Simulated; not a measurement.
AlP (zinc blende, F-43m), DFT-LDA with PAW potentials, all energies at zero smearing, with the estimated change up to a 700 eV cutoff added, with one set of potentials and settings (totals compare only within such a set). Cell of 2 atoms (1 Al, 1 P): -1240.042 eV.

| element | reference phase | E (eV/atom) |
|---|---|---|
| Al | Fm-3m, 1 atoms in the cell | -512.8748 |
| P | Cmce, 4 atoms in the cell | -725.9590 |

Formation energy per atom, worked out: (-1240.042 − 1×(-512.8748) − 1×(-725.9590))/2 = -0.604 eV/atom (-58 kJ per mol of atoms), at 0 K, without zero-point energy or fitted corrections.

Measured, for comparison: ΔH_f (eV/atom) -0.85 [room temperature; 298 K; as given in Amanda Wang, Ryan Kingsbury, Matthew McDermott et al., Scientific Reports (2021), doi:10.1038/s41598-021-94550-5] against -0.60. The calculation is for a static lattice.

The LDA relaxation kept the symmetry of its start. The references are the lowest solids computed at this level, not always the standard phases.

Potentials: the earlier of the program's two PAW sets. The files were generated under PBE; for other functionals the program regenerates the frozen cores, and for LDA and PBEsol the local potential too.
